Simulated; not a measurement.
**NH3 (triplet): correlated methods under varied settings at distance H1–H2 along a hydrogen transfer = 0.818 Å**

What do other methods and options give for NH3 (triplet) at this geometry, and how long do they take?

Program: an electronic-structure code, Gaussian basis. Level of theory: the settings change from run to run. These are calculated values, not measurements.

7 further runs of the same task are left out: 7 that didn't finish.

### 1 The system

The geometry derives from fragments relaxed apart (PBE0/def2-TZVP) and kept rigid, so it is no stationary point. A hydrogen atom is moved between rigid fragments.

4 atoms, charge 0, spin multiplicity 3.

Atoms are counted from 1 here; the program's logs count them from 0.

Bond lengths: H1–H2 0.818 Å, N3–H4 1.040 Å.

As a file:

```csv
atom,x (Å),y (Å),z (Å)
H1,-2.0877,0.0594,0.0000
H2,-1.2697,0.0594,0.0000
N3,0.2073,0.0594,0.0000
H4,0.4764,-0.9448,0.0000
```

### 2 NEVPT2(2,4)/STO-3G

in.yaml reads:

```yaml
crystal:
  periodic: [false, false, false]
  atoms:
    - {symbol: H, position_ang: [-2.087682, 0.059434, 0.000000]}
    - {symbol: H, position_ang: [-1.269682, 0.059434, 0.000000]}
    - {symbol: N, position_ang: [0.207318, 0.059434, 0.000000]}
    - {symbol: H, position_ang: [0.476400, -0.944792, 0.000000]}
basis:
  gaussian: {orbitals: STO-3G, fitting: {mean_field: def2-universal-jkfit}}
magnetization: {spin_polarized: false, initial_magnetization: 2}
correlation: {method: sc_nevpt2, electrons: outside_noble_gas, active_space: {window: {electrons: 2, orbitals: 4}}}
```

Started as:

```bash
dft run in.yaml --threads 1 --pin off --events-out ev --progress --plain --max-ram 2393MiB
```

Output:

```text
Functional definition: HF
  name "HF"
  cite "Fock, Z. Phys. 61, 126 (1930) doi:10.1007/BF01340294"
  parent pbe
  exchange = exact_x
  correlation = 0
131 factors; integrals over basis functions are off by at most 4.4e-3 eV
mean field evaluation 1: about -1505.3370 eV, gradient 5.7e0 eV
mean field evaluation 2: about -1505.7675 eV, gradient 2.0e0 eV
mean field evaluation 4: about -1505.8200 eV, gradient 1.3e-1 eV
mean field -1505.82052632 eV, -55.3378836605 hartree, gradient 2.2e-7 eV, S^2 2.000000; 0 other end points of the search recorded, 0 dependent functions left out
reference -1505.82052632 eV, -55.3378836605 hartree; 6, 4 occupied and 2, 4 virtual orbitals, 131 factors
state -1505.82052632 eV, -55.3378836605 hartree
state -1505.82052632 eV, -55.3378836605 hartree; corrected -1506.62255462 eV, -55.3673576570 hartree
Total energy: -1506.62255462 eV, -55.3673576570 hartree
```

Run time: 0.09 s. Hardware: 1 thread of Arm Neoverse V1, shared host.

From the report: 6 determinants; active occupations 1.00, 1.00, 0.00, 0.00.

### 3 MP2 on ROHF/def2-TZVP

in.yaml reads:

```yaml
crystal:
  periodic: [false, false, false]
  atoms:
    - {symbol: H, position_ang: [-2.087682, 0.059434, 0.000000]}
    - {symbol: H, position_ang: [-1.269682, 0.059434, 0.000000]}
    - {symbol: N, position_ang: [0.207318, 0.059434, 0.000000]}
    - {symbol: H, position_ang: [0.476400, -0.944792, 0.000000]}
basis:
  gaussian: {orbitals: def2-TZVP, point_charges: [{charge: 1.00, position_ang: [4.941, 0.221, 0.234]}]}
magnetization: {spin_polarized: false, initial_magnetization: 2}
correlation: {method: mp2, electrons: outside_noble_gas}
accuracy: high
```

The command is unchanged.

Output:

```text
Functional definition: HF
  name "HF"
  cite "Fock, Z. Phys. 61, 126 (1930) doi:10.1007/BF01340294"
  parent pbe
  exchange = exact_x
  correlation = 0
763 factors; integrals over basis functions are off by at most 3.6e-9 eV
mean field evaluation 1: about -1524.7482 eV, gradient 1.2e1 eV
mean field evaluation 2: about -1524.7478 eV, gradient 1.2e1 eV
mean field evaluation 4: about -1525.6859 eV, gradient 2.2e0 eV
mean field evaluation 8: about -1525.7365 eV, gradient 2.0e-3 eV
mean field -1525.73648064 eV, -56.0697814822 hartree, gradient 2.3e-8 eV, S^2 2.000000; 0 other end points of the search recorded, 0 dependent functions left out
mean field evaluation 16: about -1525.8485 eV, gradient 4.0e0 eV
1 core orbitals not correlated: weight in the atoms' cores, before any rotation towards them, 1.000 or more for the frozen orbitals, at most 0.000 for the correlated occupied ones
reference -1525.73648064 eV, -56.0697814822 hartree; 5, 3 occupied and 43, 45 virtual orbitals, 763 factors
second order -4.79646981 eV of doubles, -0.15734338 eV of singles
Total energy: -1530.69029382 eV, -56.2518307589 hartree
```

Wall time 0.39 s (1 thread of Arm Neoverse V1, shared host).

### 4 CCSDT/def2-SVP

Edit in.yaml of step 3 so:

```diff
@@ -8,5 +8,6 @@
 basis:
-  gaussian: {orbitals: def2-TZVP, point_charges: [{charge: 1.00, position_ang: [4.941, 0.221, 0.234]}]}
+  gaussian: {orbitals: def2-SVP}
 magnetization: {spin_polarized: false, initial_magnetization: 2}
-correlation: {method: mp2, electrons: outside_noble_gas}
-accuracy: high
+hamiltonian: {xc: {name: PBE}}
+correlation: {method: ccsdt, electrons: all}
+scf: {lower_state_search: light}
```

The command is unchanged.

Output (excerpt; [...] marks lines left out):

```text
Functional definition: PBE
  name "PBE"
  cite "Perdew, Burke & Ernzerhof, Phys. Rev. Lett. 77, 3865 (1996) doi:10.1103/PhysRevLett.77.3865"
  parent pbe
[...]
494 factors; integrals over basis functions are off by at most 1.9e-7 eV
[...]
mean field -1530.75818241 eV, -56.2543256185 hartree, gradient 1.6e-6 eV, S^2 2.000000; 0 other end points of the search recorded, 0 dependent functions left out
reference -1523.46391109 eV, -55.9862660914 hartree; 6, 4 occupied and 23, 25 virtual orbitals, 494 factors
second order -4.25021199 eV of doubles, -0.40713224 eV of singles
cycle   1  -5.03035940 eV  change   -3.7e-1 eV  update   5.0e-2
[...]
cycle  15  -5.32726022 eV  change    3.5e-7 eV  update   7.9e-7
Total energy: -1528.79117131 eV, -56.1820392936 hartree
```

Wall time 3.2 s (1 thread of Arm Neoverse V1, shared host).

From the report: correlation -5.3273 eV; T1 0.028; largest double amplitude 0.04. The orbitals are Kohn-Sham ones, so correlation energy and T1 don't compare with those on Hartree-Fock orbitals.

### 5 CCSDT(Q)/B on UHF/6-31G*

in.yaml reads:

```yaml
crystal:
  periodic: [false, false, false]
  atoms:
    - {symbol: H, position_ang: [-2.087682, 0.059434, 0.000000]}
    - {symbol: H, position_ang: [-1.269682, 0.059434, 0.000000]}
    - {symbol: N, position_ang: [0.207318, 0.059434, 0.000000]}
    - {symbol: H, position_ang: [0.476400, -0.944792, 0.000000]}
basis:
  gaussian: {orbitals: "6-31G*"}
magnetization: {spin_polarized: true, initial_magnetization: 2}
correlation: {method: ccsdt_q_b, electrons: all, diis_vectors: 12}
output: {forces: true}
```

The command is unchanged.

Output (excerpt; [...] marks lines left out):

```text
Functional definition: HF
  name "HF"
  cite "Fock, Z. Phys. 61, 126 (1930) doi:10.1007/BF01340294"
  parent pbe
[...]
372 factors; integrals over basis functions are off by at most 8.4e-8 eV
[...]
mean field -1525.25015136 eV, -56.0519092106 hartree, gradient 6.8e-6 eV, S^2 2.027778; 1 other end points of the search recorded, 0 dependent functions left out
reference -1525.25015136 eV, -56.0519092106 hartree; 6, 4 occupied and 15, 17 virtual orbitals, 372 factors
second order -3.43679941 eV of doubles, -0.00000000 eV of singles
cycle   1  -3.92974697 eV  change   -4.9e-1 eV  update   5.2e-2
[...]
cycle  16  -4.22488429 eV  change    3.9e-7 eV  update   3.5e-7
perturbative correction -0.00407752 eV, -0.0001498463 hartree
[...]
Total energy: -1529.47911317 eV, -56.2073206909 hartree
Atom 0 at    -2.087682     0.059434     0.000000 Å, force     0.489289    -0.147460    -0.000000 eV/Å
Atom 1 at    -1.269682     0.059434     0.000000 Å, force    -2.092382     0.080036     0.000000 eV/Å
Atom 2 at     0.207318     0.059434     0.000000 Å, force     1.712659     0.476878    -0.000000 eV/Å
Atom 3 at     0.476400    -0.944792     0.000000 Å, force    -0.109566    -0.409454     0.000000 eV/Å
Dipole moment:     0.095624    -0.329620    -0.000000 e Å
```

Run time: 22 s. Hardware: 1 thread of Arm Neoverse V1, shared host; peak memory 0.28 GiB.

From the report: ⟨S²⟩ of the determinant 2.028 (pure triplet: 2.00); correlation -4.2290 eV; T1 0.014; largest double amplitude 0.05.

### 6 All runs side by side

```csv
level,correlated,functions,energy (eV),time
"NEVPT2(2,4)/STO-3G",outside noble gas,8,-1506.6226,0.09 s
MP2 on ROHF/def2-TZVP (beside a point charge),outside noble gas,49,-1530.6903,0.39 s
CCSDT/def2-SVP (on PBE orbitals),all,29,-1528.7912,3.2 s
CCSDT(Q)/B on UHF/6-31G*,all,21,-1529.4791,22 s
```

### 7 What came out

| quantity | value |
| --- | --- |
| runs | 4 |
| quickest | NEVPT2(2,4)/STO-3G, 0.09 s |
| slowest | CCSDT(Q)/B on UHF/6-31G*, 22 s |

In words: Total energies in different bases, with other cores or another treatment of relativity can't be set against each other. CCSDT(Q)/B on UHF/6-31G* took 239 times as long as NEVPT2(2,4)/STO-3G; the jobs differ in more than the method.
